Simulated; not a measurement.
Rock-salt CaTe was calculated with PBE0 (PAW).

Numerical settings: plane-wave cutoff 460 eV, 8×8×8 k mesh, Fermi–Dirac smearing 0.01 eV, scalar-relativistic PAW data made under PBE.

The volume scan:

```csv
V (Å³/atom),E − E_lowest (meV/atom),P (GPa)
30.777,11.48,2.311
31.298,5.26,1.521
32.397,0.00,0.052
33.206,2.14,-0.880
34.016,8.70,-1.702
```

Task: Estimate the bulk modulus from the pressures at 31.298 and 33.206 Å³/atom, and compare it with a fit to all energies.

Result: B = −V dP/dV. Between V = 31.298 and 33.206 Å³/atom, dP/dV = (-0.880 − (1.521))/(33.206 − 31.298) = -1.26 GPa per Å³/atom; at the midpoint 32.252 Å³/atom this gives B ≈ 40.6 GPa. The third-order Birch–Murnaghan fit gives V0 = 32.441 Å³/atom, B0 = 39.5 GPa, B′ = 4.1, which lies 3 % below that estimate.

Measured, for comparison: bulk modulus 41.8 GPa (temperature not stated, no zero-point or thermal correction; as tabulated in Roshan et al. (2021), arXiv:2110.13857); equilibrium volume per atom 31.98 Å³/atom (room temperature, no zero-point or thermal correction; as tabulated in Lucero et al. (2012), arXiv:1111.4515). Computed (rounded) less measured: bulk modulus -6 %, equilibrium volume per atom +1.4 %.

Spin–orbit coupling is not included.

Computed values are for the static lattice.

The program is an electronic-structure code.
